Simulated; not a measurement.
# C2H3F3O: reading failed and doubtful runs

3 inputs were typed for C2H3F3O. Each is run as it stands; the log then has to tell whether the result can be used.

The runs use an electronic-structure code, Gaussian basis; the settings change from run to run.

## (1) The molecule

The structure was relaxed beforehand with PBE0-D4 in a triple-zeta def2 set.

SMILES `OCC(F)(F)F`, 9 atoms, charge 0, spin multiplicity 1.

Atoms are counted from 1 here; the program's logs count them from 0.

Bond lengths: O1–C2 1.394 Å, O1–H7 0.962 Å, C2–C3 1.515 Å, C2–H8 1.091 Å, C2–H9 1.097 Å, C3–F4 1.332 Å, C3–F5 1.345 Å, C3–F6 1.338 Å. Angles: C2–O1–H7 108.8°, O1–C2–C3 112.2°, O1–C2–H8 107.8°, O1–C2–H9 113.2°, C3–C2–H8 107.8°, C3–C2–H9 107.1°, H8–C2–H9 108.5°, C2–C3–F4 112.6°, C2–C3–F5 110.7°, C2–C3–F6 110.5°, F4–C3–F5 107.3°, F4–C3–F6 107.9°, F5–C3–F6 107.6°.

## (2) Attempt 1

File in.yaml:

```yaml
crystal:
  periodic: [false, false, false]
  atoms:
    - {symbol: O, position_ang: [0.464518, -1.432070, -0.638345]}
    - {symbol: C, position_ang: [0.103008, -0.485451, 0.415586]}
    - {symbol: C, position_ang: [-0.269400, 0.780768, -0.007308]}
    - {symbol: F, position_ang: [-1.736880, 0.757630, -0.653808]}
    - {symbol: F, position_ang: [0.442726, 1.360076, -1.075339]}
    - {symbol: F, position_ang: [-0.363311, 1.811194, 0.899829]}
    - {symbol: H, position_ang: [0.936912, -1.282090, -1.020429]}
    - {symbol: H, position_ang: [-0.574234, -0.748110, 1.075429]}
    - {symbol: H, position_ang: [1.120202, -0.373877, 1.150247]}
basis:
  gaussian: {orbitals: aug-cc-pVDZ}
magnetization: {spin_polarized: true, initial_magnetization: 1}
hamiltonian: {xc: {name: PBEsol}, dispersion: d4}
output: {forces: true}
```

Command:

```bash
$ dft run in.yaml --threads 4 --pin off --events-out ev --progress --plain --max-ram 10444MiB
```

The program printed:

```text
Error: a molecule whose nuclei and cores have a total charge of 50 cannot have a net charge of 0 together with 1 unpaired electrons
```

Wall time 0.05 s (4 threads of AMD EPYC 9R45, shared host).

Diagnosis: The program refused the input. The number of unpaired electrons doesn't fit the electron count. Its coordinates are also moved off the relaxed structure. To mend it, make charge and initial_magnetization agree: an even electron count takes an even number of unpaired electrons.

## (3) Attempt 2

File in.yaml:

```yaml
crystal:
  periodic: [false, false, false]
  atoms:
    - {symbol: O, position_ang: [0.267255, -1.505986, -0.521930]}
    - {symbol: C, position_ang: [0.133572, -0.525941, 0.461052]}
    - {symbol: C, position_ang: [-0.345809, 0.793862, -0.107351]}
    - {symbol: F, position_ang: [-1.549425, 0.702624, -0.670528]}
    - {symbol: F, position_ang: [0.503048, 1.241077, -1.049589]}
    - {symbol: F, position_ang: [-0.409727, 1.722414, 0.853453]}
    - {symbol: H, position_ang: [0.947456, -1.231219, -1.143696]}
    - {symbol: H, position_ang: [-0.613281, -0.871763, 1.177073]}
    - {symbol: H, position_ang: [1.066901, -0.325078, 1.001515]}
basis:
  gaussian: {orbitals: "6-31++G**", fitting: {mean_field: def2-universal-jkfit}}
magnetization: {spin_polarized: true, initial_magnetization: 6}
hamiltonian: {xc: {name: wPBEh}}
output: {forces: true}
```

Same command.

The program printed (excerpt; [...] marks lines left out):

```text
Functional definition: wPBEh
  name "wPBEh"
  cite "Heyd, Scuseria & Ernzerhof, J. Chem. Phys. 118, 8207 (2003) doi:10.1063/1.1564060"
  cite "Krukau, Vydrov, Izmaylov & Scuseria, J. Chem. Phys. 125, 224106 (2006) doi:10.1063/1.2404663"
  cite "Heyd & Scuseria, J. Chem. Phys. 120, 7274 (2004) doi:10.1063/1.1668634"
  cite "Ernzerhof & Perdew, J. Chem. Phys. 109, 3313 (1998) doi:10.1063/1.476928"
  cite "Perdew, Burke & Ernzerhof, Phys. Rev. Lett. 77, 3865 (1996) doi:10.1103/PhysRevLett.77.3865"
  parent pbe
[...]
512 factors; integrals over basis functions are off by at most 2.0e-1 eV
512 factors; integrals over basis functions are off by at most 2.0e-7 eV
[...]
mean field -12281.02385670 eV, -451.3193023569 hartree, gradient 3.0e-7 eV, S^2 12.013461; 10 other end points of the search recorded, 0 dependent functions left out
[...]
reference -12281.02390490 eV, -451.3193041283 hartree; 28, 22 occupied and 104, 110 virtual orbitals, 512 factors
Total energy: -12281.02390490 eV, -451.3193041283 hartree
Atom 0 at     0.267255    -1.505986    -0.521930 Å, force    -4.390989    -4.092626     3.243074 eV/Å
Atom 1 at     0.133572    -0.525941     0.461052 Å, force     1.835468     5.147933    -3.994645 eV/Å
Atom 2 at    -0.345809     0.793862    -0.107351 Å, force    -0.665110    -9.846397    -2.014203 eV/Å
Atom 3 at    -1.549425     0.702624    -0.670528 Å, force    -1.059065     0.733579     0.096613 eV/Å
Atom 4 at     0.503048     1.241077    -1.049589 Å, force     1.586714     2.672227    -0.750206 eV/Å
Atom 5 at    -0.409727     1.722414     0.853453 Å, force    -0.319838     6.770300     3.633905 eV/Å
Atom 6 at     0.947456    -1.231219    -1.143696 Å, force     5.677806     1.140984    -5.744519 eV/Å
Atom 7 at    -0.613281    -0.871763     1.177073 Å, force    -3.918554    -1.781375     4.368807 eV/Å
Atom 8 at     1.066901    -0.325078     1.001515 Å, force     1.253568    -0.744625     1.161174 eV/Å
Dipole moment:    -0.180277     0.684651    -0.456531 e Å
```

Run time: 7.5 s. Hardware: 4 threads of AMD EPYC 9R45, shared host; peak memory 0.55 GiB.

What is wrong: It ended without an error, which proves nothing about the input. The spin is set far too high for this molecule. It asks for 6 unpaired electrons; the ground state has 0. Its energy belongs to an excited spin state, not the ground state. Fix: set initial_magnetization back to that of the ground state.

## (4) Attempt 3

File in.yaml:

```yaml
crystal:
  periodic: [false, false, false]
  atoms:
    - {symbol: O, position_ang: [0.187078, -1.054190, -0.313158]}
    - {symbol: C, position_ang: [0.093501, -0.368158, 0.276631]}
    - {symbol: C, position_ang: [-0.242067, 0.555703, -0.075146]}
    - {symbol: F, position_ang: [-0.929655, 0.491837, -0.469370]}
    - {symbol: F, position_ang: [0.352134, 0.744646, -0.629753]}
    - {symbol: F, position_ang: [-0.245836, 1.205690, 0.597417]}
    - {symbol: H, position_ang: [0.663219, -0.861854, -0.800587]}
    - {symbol: H, position_ang: [-0.429297, -0.523058, 0.706244]}
    - {symbol: H, position_ang: [0.746831, -0.227555, 0.701061]}
basis:
  gaussian: {orbitals: STO-3G}
hamiltonian: {xc: {name: r2SCAN0}}
scf: {lower_state_search: light}
output: {forces: true}
```

The command is unchanged.

The program printed (excerpt; [...] marks lines left out):

```text
Functional definition: r2SCAN0
  name "r2SCAN0"
  cite "Bursch, Neugebauer, Ehlert & Grimme, J. Chem. Phys. 156, 134105 (2022) doi:10.1063/5.0086040"
  cite "Furness, Kaplan, Ning, Perdew & Sun, J. Phys. Chem. Lett. 11, 8208 (2020) doi:10.1021/acs.jpclett.0c02405"
  cite "Furness, Kaplan, Ning, Perdew & Sun, J. Phys. Chem. Lett. 11, 9248 (2020) doi:10.1021/acs.jpclett.0c03077"
  parent r2scan
[...]
501 factors; integrals over basis functions are off by at most 3.4e-5 eV
[...]
mean field -12003.26433645 eV, -441.1118282596 hartree, gradient 3.4e-6 eV, S^2 0.000000; 0 other end points of the search recorded, 0 dependent functions left out
[...]
reference -12003.26433916 eV, -441.1118283595 hartree; 25, 25 occupied and 8, 8 virtual orbitals, 501 factors
Total energy: -12003.26433916 eV, -441.1118283595 hartree
Atom 0 at     0.187078    -1.054190    -0.313158 Å, force   -11.693432  -100.819578   -53.373122 eV/Å
Atom 1 at     0.093501    -0.368158     0.276631 Å, force    23.134976    13.361305    64.127364 eV/Å
Atom 2 at    -0.242067     0.555703    -0.075146 Å, force    43.506983   -23.136994   115.775904 eV/Å
Atom 3 at    -0.929655     0.491837    -0.469370 Å, force  -223.434424   -23.527202  -110.545369 eV/Å
Atom 4 at     0.352134     0.744646    -0.629753 Å, force   158.583567    51.701118  -136.921100 eV/Å
Atom 5 at    -0.245836     1.205690     0.597417 Å, force    -2.777925    80.709950    91.815051 eV/Å
Atom 6 at     0.663219    -0.861854    -0.800587 Å, force    28.047456     7.984197   -31.670365 eV/Å
Atom 7 at    -0.429297    -0.523058     0.706244 Å, force   -40.420222   -12.979167    40.526858 eV/Å
Atom 8 at     0.746831    -0.227555     0.701061 Å, force    25.053020     6.706371    20.264779 eV/Å
Dipole moment:     0.099199     0.190705    -0.221968 e Å
```

It took 0.4 s on 4 threads of AMD EPYC 9R45, shared host.

**Diagnosis.** The run converged, but a converged run isn't a right one. The geometry is squeezed well below its size. The shortest distance is 0.69 Å (C2–H8), against 0.96 Å in the relaxed molecule. Its energy is no property of the relaxed molecule. Fix: use the relaxed coordinates.

## (5) How the tries ended

| attempt | level | ended | cause | time |
| --- | --- | --- | --- | --- |
| 1 | PBEsol/aug-cc-pVDZ | refused | the number of unpaired electrons doesn't fit the electron count | 0.05 s |
| 2 | wPBEh/6-31++G** | converged | the spin is set far too high for this molecule | 7.5 s |
| 3 | r2SCAN0/STO-3G | converged | the geometry is squeezed well below its size | 0.4 s |

1 refused, 2 converged. A refusal costs next to no computing time. The dangerous case is the input that converges on a wrong geometry, charge, spin, basis or grid: often only a look at the input shows it.
